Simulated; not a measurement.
# BH₂− (singlet): wave-function methods side by side at distance B1–H2 = 2.307 Å, aug-cc-pVDZ, part 2 of 2

Gaussian basis; aug-cc-pVDZ, core rule «outside noble gas», up to 1 orbitals frozen.

## Step 13: CASSCF and NEVPT2, 6 electrons in 6 orbitals

Contents of in.yaml:

```yaml
crystal:
  periodic: [false, false, false]
  atoms:
    - {symbol: B, position_ang: [0.000000, -0.175791, 0.064717]}
    - {symbol: H, position_ang: [0.000000, 1.276319, -1.727941]}
    - {symbol: H, position_ang: [0.000000, 0.609191, 1.033793]}
basis:
  gaussian: {orbitals: aug-cc-pVDZ}
total_charge: -1
correlation: {method: sc_nevpt2, electrons: outside_noble_gas, active_space: {window: {electrons: 6, orbitals: 6}, shells: [{species: B, l: s, shell: 2}, {species: B, l: p, shell: 2}, {species: H, l: s, shell: 1}]}}
```

The run is started by

```bash
dft run in.yaml --threads 1 --pin off --events-out ev --progress --plain --max-ram 4096MiB --backend cpu
```

Standard output:

```text
Functional definition: HF
  name "HF"
  cite "Fock, Z. Phys. 61, 126 (1930) doi:10.1007/BF01340294"
  parent pbe
  exchange = exact_x
  correlation = 0
679 factors; integrals over basis functions are off by at most 1.5e-7 eV
mean field evaluation 1: about -696.2914 eV, gradient 1.4e1 eV
mean field evaluation 2: about -696.2913 eV, gradient 1.4e1 eV
mean field evaluation 4: about -697.7756 eV, gradient 1.6e0 eV
mean field evaluation 8: about -697.8222 eV, gradient 1.2e-3 eV
mean field evaluation 16: about -693.1642 eV, gradient 3.3e-5 eV
mean field -697.82216974 eV, -25.6444917371 hartree, gradient 2.5e-6 eV, S^2 0.000000; 3 other end points of the search recorded, 0 dependent functions left out; unrestricted orbitals would lower it
reference -697.82216974 eV, -25.6444917371 hartree; 4, 4 occupied and 37, 37 virtual orbitals, 679 factors
state -699.44497865 eV, -25.7041288646 hartree
state -699.44497865 eV, -25.7041288646 hartree; corrected -700.85144484 eV, -25.7558155436 hartree
Total energy: -700.85144484 eV, -25.7558155436 hartree
Checks for a lower state left out: starts, orbital_swaps
```

Run time: 0.42 s. Hardware: 1 thread of AMD EPYC 7R13, shared host.

From the report: 200 determinants; active occupations 1.98, 1.92, 1.89, 0.10, 0.09, 0.02.

## Step 14: Full CI

Contents of in.yaml:

```yaml
crystal:
  periodic: [false, false, false]
  atoms:
    - {symbol: B, position_ang: [0.000000, -0.175791, 0.064717]}
    - {symbol: H, position_ang: [0.000000, 1.276319, -1.727941]}
    - {symbol: H, position_ang: [0.000000, 0.609191, 1.033793]}
basis:
  gaussian: {orbitals: aug-cc-pVDZ}
total_charge: -1
correlation: {method: fci, electrons: outside_noble_gas}
```

The run is started by

```bash
dft run in.yaml --threads 2 --pin off --events-out ev --progress --plain --max-ram 24576MiB --backend cuda --devices 0, --max-vram 18GiB
```

Standard output:

```text
Functional definition: HF
  name "HF"
  cite "Fock, Z. Phys. 61, 126 (1930) doi:10.1007/BF01340294"
  parent pbe
  exchange = exact_x
  correlation = 0
679 factors; integrals over basis functions are off by at most 1.5e-7 eV
mean field evaluation 1: about -696.2914 eV, gradient 1.4e1 eV
mean field evaluation 2: about -696.2913 eV, gradient 1.4e1 eV
mean field evaluation 4: about -697.7756 eV, gradient 1.6e0 eV
mean field evaluation 8: about -697.8222 eV, gradient 1.2e-3 eV
mean field evaluation 16: about -693.1642 eV, gradient 3.3e-5 eV
mean field -697.82216974 eV, -25.6444917371 hartree, gradient 2.5e-6 eV, S^2 0.000000; 3 other end points of the search recorded, 0 dependent functions left out; unrestricted orbitals would lower it
1 core orbitals not correlated: weight in the atoms' cores, before any rotation towards them, 1.000 or more for the frozen orbitals, at most 0.000 for the correlated occupied ones
reference -697.82216974 eV, -25.6444917371 hartree; 3, 3 occupied and 37, 37 virtual orbitals, 679 factors
state -701.64080682 eV, -25.7848240613 hartree
Total energy: -701.64080682 eV, -25.7848240613 hartree
```

It took 14 s on 1 × H100 (card shared with other runs) with 2 threads of AMD EPYC 7R13, shared host; peak host memory 0.79 GiB.

From the report: 48,998,162 determinants, symmetry A'.

## Step 15: Natural occupations

Natural occupations of the FCI state about the gap (report; correlated orbitals 1 to 10): 1.951, 1.889, 1.846, 0.106, 0.073, 0.030, 0.024, 0.017, 0.012, 0.009. The count of effectively unpaired electrons, Σ n²(2 − n)², is 0.20; a single determinant of this spin has 0.

## Step 16: The ladder

The yardstick is full CI for this spin, exact in this basis with these frozen cores. Rows without a time come out of other runs: HF, MP2 and CCSD of CCSD(T), CCSDT of CCSDT(Q), CASSCF and MRCISD of the multireference runs.

Differences are taken before rounding.

```tsv
method	energy from the lowest RHF (meV)	from FCI (meV)	time
RHF	0.0	+3818.6	
UHF	-220.2	+3598.5	
RMP2	-2697.3	+1121.4	
UMP2	-2583.7	+1234.9	
CISD	-3424.6	+394.0	0.42 s
RCCSD	-3646.0	+172.7	
UCCSD	-3631.9	+186.7	
RCCSD(T)	-3774.0	+44.6	0.39 s
UCCSD(T)	-3761.4	+57.3	1.7 s
BCCD(T)	-3773.6	+45.0	0.45 s
RCCSDT	-3811.7	+6.9	
UCCSDT	-3810.3	+8.4	
RCCSDT(Q)	-3817.9	+0.8	2 s
UCCSDT(Q)	-3818.5	+0.1	14 s
RCCSDTQ	-3818.7	0.0	9.5 s (GPU)
CASSCF pair	-657.5	+3161.2	
NEVPT2 pair	-2882.6	+936.0	0.27 s
MRCISD pair	-3574.0	+244.7	
MRCISD+Q pair	-3851.2	-32.5	0.42 s
CASSCF valence	-1622.8	+2195.8	
NEVPT2 valence	-3029.3	+789.4	0.42 s
MRCISD valence	-3682.9	+135.7	
MRCISD+Q valence	-3811.3	+7.4	0.78 s
FCI	-3818.6	0	14 s (GPU)
```

Some runs used a GPU and others CPU threads alone; cost is compared among the CPU runs only.

Among the levels timed on like hardware, those that no quicker one beats, quickest first: NEVPT2 pair (0.27 s, +936.0 meV); RCCSD(T) (0.39 s, +44.6 meV); MRCISD+Q pair (0.42 s, -32.5 meV); MRCISD+Q valence (0.78 s, +7.4 meV); RCCSDT(Q) (2 s, +0.8 meV); UCCSDT(Q) (14 s, +0.1 meV). 

## Step 17: Outcome

What follows sums up all 2 parts.

```
                         quantity                                                                           value
         FCI below the RHF energy                                                                      -3.8186 eV
                    RMP2 from FCI                                                                     +1121.4 meV
                    UMP2 from FCI                                                                     +1234.9 meV
                   RCCSD from FCI                                                                      +172.7 meV
                RCCSD(T) from FCI                                                                       +44.6 meV
                UCCSD(T) from FCI                                                                       +57.3 meV
               RCCSDT(Q) from FCI                                                                        +0.8 meV
               UCCSDT(Q) from FCI                                                                        +0.1 meV
             NEVPT2 pair from FCI                                                                      +936.0 meV
           MRCISD+Q pair from FCI                                                                       -32.5 meV
          NEVPT2 valence from FCI                                                                      +789.4 meV
levels within 1 kcal/mol (43 meV)  RCCSDT, UCCSDT, RCCSDT(Q), UCCSDT(Q), RCCSDTQ, MRCISD+Q pair, MRCISD+Q valence
                    T1 diagnostic                                                                           0.031
   effectively unpaired electrons                                                                            0.20
```

In words: RCCSD(T) misses by +44.6 meV, 1.2 % of the correlation energy. The occupations show some static correlation. Of the multireference levels listed MRCISD+Q valence comes nearest in total energy (+7.4 meV), which doesn't show that its space is the better one. These misses are within one basis, not against nature.
